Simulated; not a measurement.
With the unnamed program at the LDA level (PAW), Y2C in the trigonal phase (R-3m; Y on 6c, C on 3a) relaxes to a = 3.522 Å, c = 18.132 Å. Y has 3 nearest neighbours from 2.43 Å (trigonal pyramidal); C has 6 nearest neighbours from 2.43 Å (octahedral). Against the elements it lies at -0.32 eV/atom, with no fitted shifts.

Electronic character: metallic (no gap).

The bulk modulus is 61.8 GPa. The highest mode at Γ lies at 411 cm⁻¹.

Measured, for comparison: ΔH_f (eV/atom) -0.33 [room temperature; 298 K; as given in Amanda Wang, Ryan Kingsbury, Matthew McDermott et al., Scientific Reports (2021), doi:10.1038/s41598-021-94550-5] against -0.32. The calculation is for a static lattice.

The first step of the workflow began from a Materials Project structure, measured or hypothetical; the Crystallography Open Database files this formula in space group No. 166, but the cells were not matched. Its standing as an ambient phase is unchecked. The cell was relaxed with LDA under the symmetry of its start; whether a distortion lowers the energy is not shown. No spin polarisation was allowed. As this level gives no gap, phonon frequencies hold no LO–TO term and depend on the k-mesh and smearing (Fermi–Dirac, 0.1 eV here). The references are the lowest solids computed at this level, not always the standard phases. Scalar-relativistic: spin–orbit coupling is off unless named, which matters more the heavier the elements.

Potentials: the later of the program's two PAW sets.
